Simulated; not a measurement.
According to r²SCAN (plane waves, PAW), NiSb in the NiAs type structure (P6_3/mmc) relaxes to a = 3.930 Å, c = 5.124 Å. Against the elements it lies at -0.26 eV/atom, with no fitted shifts.

Electronic character: metallic (no gap).

Measured, for comparison: ΔH_f (eV/atom) -0.34 [room temperature; 298 K; sources disagree; as given in Yubo Zhang, Daniil A. Kitchaev, Julia Yang et al., npj Computational Materials (2018), doi:10.1038/s41524-018-0065-z] against -0.26. The calculation is for a static lattice.

The cell was relaxed with r²SCAN under the symmetry of its start. The run is not spin-polarised. The references are the lowest solids computed at this level, not always the standard phases. Spin–orbit coupling is left out wherever it is not named.

Potentials: the later of the program's two PAW sets.
